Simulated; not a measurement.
# C₃H₅Cl: single points with varied inputs, part 2 of 2

Gaussian basis; the settings change from run to run. Earlier steps stand in the parts before.

## (7) RPBE/def2-TZVPD

This run has D4 dispersion, the search for lower states set to light.

Input file in.yaml:

```yaml
crystal:
  periodic: [false, false, false]
  atoms:
    - {symbol: C, position_ang: [-0.286705, 1.309445, -0.450430]}
    - {symbol: C, position_ang: [0.380312, 0.166470, -0.389733]}
    - {symbol: C, position_ang: [0.090801, -0.896395, 0.603085]}
    - {symbol: Cl, position_ang: [-0.383157, -2.424498, -0.210530]}
    - {symbol: H, position_ang: [-0.035957, 2.073064, -1.176926]}
    - {symbol: H, position_ang: [-1.108067, 1.522390, 0.226534]}
    - {symbol: H, position_ang: [1.191514, -0.035224, -1.083907]}
    - {symbol: H, position_ang: [-0.729117, -0.618726, 1.263834]}
    - {symbol: H, position_ang: [0.968776, -1.142726, 1.201070]}
basis:
  gaussian: {orbitals: def2-TZVPD}
hamiltonian: {xc: {name: RPBE}, dispersion: d4}
scf: {lower_state_search: light}
```

Command:

```bash
dft run in.yaml --threads 2 --pin off --events-out ev --progress --plain --max-ram 4352MiB
```

Log:

```text
Functional definition: RPBE
  name "RPBE"
  cite "Hammer, Hansen & Nørskov, Phys. Rev. B 59, 7413 (1999) doi:10.1103/PhysRevB.59.7413"
  cite "Perdew, Burke & Ernzerhof, Phys. Rev. Lett. 77, 3865 (1996) doi:10.1103/PhysRevLett.77.3865"
  parameter kappa = 0.804
  parameter beta = 0.06672455060314922
  exchange = rpbe_x(kappa = kappa, mu = beta*pi^2/3)
  correlation = pbe_c(beta = beta)
1057 factors; their error is unknown
mean field evaluation 1: about -15704.1188 eV, gradient 6.7e1 eV
mean field evaluation 2: about -15678.1468 eV, gradient 1.1e2 eV
mean field evaluation 4: about -15714.9023 eV, gradient 1.3e1 eV
mean field evaluation 8: about -15715.3023 eV, gradient 1.9e-1 eV
mean field evaluation 16: about -15715.2590 eV, gradient 2.8e-4 eV
mean field -15715.25901929 eV, -577.5251167737 hartree, gradient 4.0e-5 eV, S^2 0.000000; 0 other end points of the search recorded, 0 dependent functions left out
reference -15715.25907654 eV, -577.5251188777 hartree; 20, 20 occupied and 182, 182 virtual orbitals, 1057 factors
Total energy: -15715.89906188 eV, -577.5486379051 hartree
```

It took 2.1 s on 2 threads of Arm Neoverse V2, shared host.

## (8) B2PLYP/6-31++G**

Set apart from the defaults: atoms shaken by 0.03 Å, finite nuclei.

Input file in.yaml:

```yaml
crystal:
  periodic: [false, false, false]
  atoms:
    - {symbol: C, position_ang: [-0.303908, 1.325060, -0.442164]}
    - {symbol: C, position_ang: [0.360961, 0.136347, -0.373247]}
    - {symbol: C, position_ang: [0.073620, -0.880641, 0.607116]}
    - {symbol: Cl, position_ang: [-0.365286, -2.485313, -0.199561]}
    - {symbol: H, position_ang: [-0.049745, 2.080932, -1.202591]}
    - {symbol: H, position_ang: [-1.111380, 1.502942, 0.255254]}
    - {symbol: H, position_ang: [1.187145, -0.042227, -1.041377]}
    - {symbol: H, position_ang: [-0.694876, -0.631099, 1.255813]}
    - {symbol: H, position_ang: [0.958176, -1.143394, 1.156432]}
basis:
  gaussian: {orbitals: "6-31++G**", nuclear_model: gaussian}
hamiltonian: {xc: {name: B2PLYP}}
output: {forces: true}
```

The command is unchanged.

Log, shortened:

```text
Functional definition: B2PLYP
  name "B2PLYP"
  cite "Grimme, J. Chem. Phys. 124, 034108 (2006) doi:10.1063/1.2148954"
  cite "Becke, Phys. Rev. A 38, 3098 (1988) doi:10.1103/PhysRevA.38.3098"
  cite "Lee, Yang & Parr, Phys. Rev. B 37, 785 (1988) doi:10.1103/PhysRevB.37.785"
[...]
990 factors; integrals over basis functions are off by at most 9.8e-4 eV
[...]
mean field -15701.61322856 eV, -577.0236432139 hartree, gradient 5.3e-6 eV, S^2 0.000000; 0 other end points of the search recorded, 0 dependent functions left out
8 core orbitals not correlated: weight in the atoms' cores, before any rotation towards them, 1.000 or more for the frozen orbitals, at most 0.000 for the correlated occupied ones
reference -15701.61342765 eV, -577.0236505302 hartree; 12, 12 occupied and 90, 90 virtual orbitals, 990 factors
second order -18.32667347 eV of doubles, -0.00000000 eV of singles
[...]
Total energy: -15706.56162948 eV, -577.2054935937 hartree
Atom 0 at    -0.303908     1.325060    -0.442164 Å, force     0.764805    -1.056097    -0.339415 eV/Å
Atom 1 at     0.360961     0.136347    -0.373247 Å, force    -0.430391     2.427188    -1.029299 eV/Å
Atom 2 at     0.073620    -0.880641     0.607116 Å, force     1.162828    -1.768436    -0.666424 eV/Å
Atom 3 at    -0.365286    -2.485313    -0.199561 Å, force    -0.114870     0.279080     0.105912 eV/Å
Atom 4 at    -0.049745     2.080932    -1.202591 Å, force    -0.178056    -0.388255     0.597215 eV/Å
Atom 5 at    -1.111380     1.502942     0.255254 Å, force    -0.152718     0.273125    -0.091813 eV/Å
Atom 6 at     1.187145    -0.042227    -1.041377 Å, force     0.164984    -0.128795    -0.252141 eV/Å
Atom 7 at    -0.694876    -0.631099     1.255813 Å, force    -1.626784     0.428326     1.232023 eV/Å
Atom 8 at     0.958176    -1.143394     1.156432 Å, force     0.410202    -0.066136     0.443943 eV/Å
Dipole moment:     0.118124     0.432500     0.178102 e Å
```

It took 5.5 s on 2 threads of Arm Neoverse V2, shared host; peak memory 0.25 GiB.

Largest force 2.671 eV/Å, dipole 2.32 D.

## (9) SVWN5/aug-cc-pVTZ

Input file in.yaml:

```yaml
crystal:
  periodic: [false, false, false]
  atoms:
    - {symbol: C, position_ang: [-0.286705, 1.309445, -0.450430]}
    - {symbol: C, position_ang: [0.380312, 0.166470, -0.389733]}
    - {symbol: C, position_ang: [0.090801, -0.896395, 0.603085]}
    - {symbol: Cl, position_ang: [-0.383157, -2.424498, -0.210530]}
    - {symbol: H, position_ang: [-0.035957, 2.073064, -1.176926]}
    - {symbol: H, position_ang: [-1.108067, 1.522390, 0.226534]}
    - {symbol: H, position_ang: [1.191514, -0.035224, -1.083907]}
    - {symbol: H, position_ang: [-0.729117, -0.618726, 1.263834]}
    - {symbol: H, position_ang: [0.968776, -1.142726, 1.201070]}
basis:
  gaussian: {orbitals: aug-cc-pVTZ}
hamiltonian: {xc: {name: SVWN5}}
```

The command is unchanged.

Log:

```text
Functional definition: SVWN5
  name "SVWN5"
  cite "Dirac, Proc. Camb. Phil. Soc. 26, 376 (1930) doi:10.1017/S0305004100016108"
  cite "Slater, Phys. Rev. 81, 385 (1951) doi:10.1103/PhysRev.81.385"
  cite "Vosko, Wilk & Nusair, Can. J. Phys. 58, 1200 (1980) doi:10.1139/p80-159"
  exchange = slater_x
  correlation = vwn5_c
1255 factors; their error is unknown
mean field evaluation 1: about -15629.9772 eV, gradient 8.1e1 eV
mean field evaluation 2: about -15567.0804 eV, gradient 1.6e2 eV
mean field evaluation 4: about -15645.4722 eV, gradient 1.5e1 eV
mean field evaluation 8: about -15645.9934 eV, gradient 1.3e-1 eV
mean field evaluation 16: about -15645.9562 eV, gradient 1.6e-4 eV
mean field -15645.95615272 eV, -574.9782834026 hartree, gradient 6.4e-5 eV, S^2 0.000000; 0 other end points of the search recorded, 0 dependent functions left out
reference -15645.95621564 eV, -574.9782857146 hartree; 20, 20 occupied and 283, 283 virtual orbitals, 1255 factors
Total energy: -15645.95621564 eV, -574.9782857146 hartree
```

It took 2.2 s on 2 threads of Arm Neoverse V2, shared host; peak memory 0.4 GiB.

## (10) BHLYP/def2-SVPD

Options: D3(BJ) with three-body dispersion.

Changes to in.yaml since step 9:

```diff
@@ -13,3 +13,4 @@
 basis:
-  gaussian: {orbitals: aug-cc-pVTZ}
-hamiltonian: {xc: {name: SVWN5}}
+  gaussian: {orbitals: def2-SVPD}
+hamiltonian: {xc: {name: BHLYP}, dispersion: d3bjatm}
+output: {forces: true}
```

Same command.

Log, shortened:

```text
Functional definition: BHLYP
  name "BHLYP"
  cite "Becke, J. Chem. Phys. 98, 1372 (1993) doi:10.1063/1.464304"
  cite "Becke, Phys. Rev. A 38, 3098 (1988) doi:10.1103/PhysRevA.38.3098"
  cite "Lee, Yang & Parr, Phys. Rev. B 37, 785 (1988) doi:10.1103/PhysRevB.37.785"
[...]
1247 factors; integrals over basis functions are off by at most 9.0e-4 eV
[...]
mean field -15706.59918877 eV, -577.2068738721 hartree, gradient 3.0e-5 eV, S^2 0.000000; 0 other end points of the search recorded, 0 dependent functions left out
[...]
reference -15706.59936264 eV, -577.2068802617 hartree; 20, 20 occupied and 107, 107 virtual orbitals, 1247 factors
Total energy: -15706.83242607 eV, -577.2154451847 hartree
Atom 0 at    -0.286705     1.309445    -0.450430 Å, force    -0.010614     0.032721     0.002800 eV/Å
Atom 1 at     0.380312     0.166470    -0.389733 Å, force     0.039536     0.092827    -0.045620 eV/Å
Atom 2 at     0.090801    -0.896395     0.603085 Å, force     0.037767     0.098660     0.174060 eV/Å
Atom 3 at    -0.383157    -2.424498    -0.210530 Å, force    -0.061912    -0.196128    -0.079649 eV/Å
Atom 4 at    -0.035957     2.073064    -1.176926 Å, force     0.001029    -0.031014     0.011717 eV/Å
Atom 5 at    -1.108067     1.522390     0.226534 Å, force     0.030029    -0.010029    -0.026082 eV/Å
Atom 6 at     1.191514    -0.035224    -1.083907 Å, force    -0.039871     0.015770     0.017661 eV/Å
Atom 7 at    -0.729117    -0.618726     1.263834 Å, force     0.044328    -0.022662    -0.033630 eV/Å
Atom 8 at     0.968776    -1.142726     1.201070 Å, force    -0.040292     0.019855    -0.021258 eV/Å
Dipole moment:     0.112174     0.390642     0.166306 e Å
```

It took 2.2 s on 2 threads of Arm Neoverse V2, shared host; peak memory 0.26 GiB.

Largest force 0.221 eV/Å, dipole 2.11 D.

## (11) The runs in one table

| level | charge | multiplicity | geometry | functions | energy (eV) | time |
| --- | --- | --- | --- | --- | --- | --- |
| BLYP/aug-pcseg-2 | 0 | 1 | relaxed | 303 | -15715.279 | 5.5 s |
| PBEsol/x2c-TZVPPall | 0 | 1 | shaken | 205 | -15712.421 | 2.1 s |
| r2SCAN0/cc-pVDZ | 0 | 1 | relaxed | 85 | -15711.709 | 2.3 s |
| PBE-QIDH/def2-TZVPD | 0 | 1 | relaxed | 202 | -15705.198 | 26 s |
| wPBEh/aug-cc-pVDZ | 0 | 1 | shaken | 141 | -15707.271 | 2.4 s |
| RPBE/def2-TZVPD | 0 | 1 | relaxed | 202 | -15715.899 | 2.1 s |
| B2PLYP/6-31++G** | 0 | 1 | shaken | 110 | -15706.562 | 5.5 s |
| SVWN5/aug-cc-pVTZ | 0 | 1 | relaxed | 303 | -15645.956 | 2.2 s |
| BHLYP/def2-SVPD | 0 | 1 | relaxed | 127 | -15706.832 | 2.2 s |

## (12) Outcome

This closing draws on all 2 parts.

```
                                         quantity                       value
                                             runs                           9
                                         quickest  PBEsol/x2c-TZVPPall, 2.1 s
                                          slowest   PBE-QIDH/def2-TZVPD, 26 s
spread of total energies, same state and geometry                     69.9 eV
                  dipole, same state and geometry              1.91 to 2.11 D
```

**Reading.** PBE-QIDH/def2-TZVPD took 12 times as long as PBEsol/x2c-TZVPPall. The jobs differ in tasks and options as well as level. Total energies at one charge and spin differ by 70 eV between levels, so only differences within one level mean anything. At the PBE0-D4/def2-TZVP geometry and in the same state, runs without warnings or point charges leave forces up to 0.90 eV/Å (BLYP/aug-pcseg-2), against 8.4 eV/Å where the atoms were moved. At that geometry and state the dipole changes by 10 % between the lowest and highest value.
